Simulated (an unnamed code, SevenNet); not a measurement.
## fcc Ca: properties by level of theory

Reference values: lattice constant a 5.553 Å (measured, low-temperature or extrapolated to 0 K; zero-point anharmonic expansion removed; as tabulated in Csonka et al. (2009), arXiv:0903.4037); bulk modulus 18.6 GPa (measured, corrected for temperature and zero-point phonon effects, our sources range from 15.9 to 18.7; as tabulated in Levämäki et al. (2014), arXiv:1402.3671); elastic constant C44 16 GPa (measured, temperature not stated, not corrected to a static lattice; as tabulated in Jones et al. (2010), arXiv:1012.0803).

```json
[
 {"level (code)": "SevenNet-0", "equilibrium lattice constant a (Å)": "5.524", "bulk modulus B0 (GPa)": "16.0", "elastic constant C11 (GPa)": "21.9", "elastic constant C44 (GPa)": "9.49", "polycrystal shear modulus (GPa)": "6.97"},
 {"level (code)": "SevenNet-l3i5", "equilibrium lattice constant a (Å)": "5.529", "bulk modulus B0 (GPa)": "15.3", "elastic constant C11 (GPa)": "20.4", "elastic constant C44 (GPa)": "10.8", "polycrystal shear modulus (GPa)": "7.18"},
 {"level (code)": "LDA (unnamed code)", "equilibrium lattice constant a (Å)": "5.337", "bulk modulus B0 (GPa)": "19.1", "elastic constant C11 (GPa)": "23.9", "elastic constant C44 (GPa)": "11.7", "polycrystal shear modulus (GPa)": "7.43"},
 {"level (code)": "PBE (unnamed code)", "equilibrium lattice constant a (Å)": "5.526", "bulk modulus B0 (GPa)": "17.4", "elastic constant C11 (GPa)": "22.4", "elastic constant C44 (GPa)": "14.6", "polycrystal shear modulus (GPa)": "8.54"},
 {"level (code)": "PBEsol (unnamed code)", "equilibrium lattice constant a (Å)": "5.455", "bulk modulus B0 (GPa)": "18.0", "elastic constant C11 (GPa)": "23.2", "elastic constant C44 (GPa)": "14.3", "polycrystal shear modulus (GPa)": "8.51"}
]
```

Differences from the reference values (errors of the level alone only where the reference is corrected to a static lattice):

```csv
level,lattice constant a (%),elastic constant C44 (%)
SevenNet-0,-0.52,-41
SevenNet-l3i5,-0.43,-32
LDA,-3.89,-27
PBE,-0.49,-8.8
PBEsol,-1.76,-10.6
```

Nearest: lattice constant a, SevenNet-l3i5 or PBE or SevenNet-0; elastic constant C44, not ranked (reference at room or unstated temperature).

Machine-learned potentials (SevenNet-0, SevenNet-l3i5) are trained on DFT data: a solid inside that data is no test of them.

The unnamed code's density-functional and Hartree–Fock values are scalar-relativistic unless marked +SOC, with PAW data made under PBE.

Differences are worked out from the printed values.

Computed values are for the static lattice.

The unnamed code is a first-principles code.
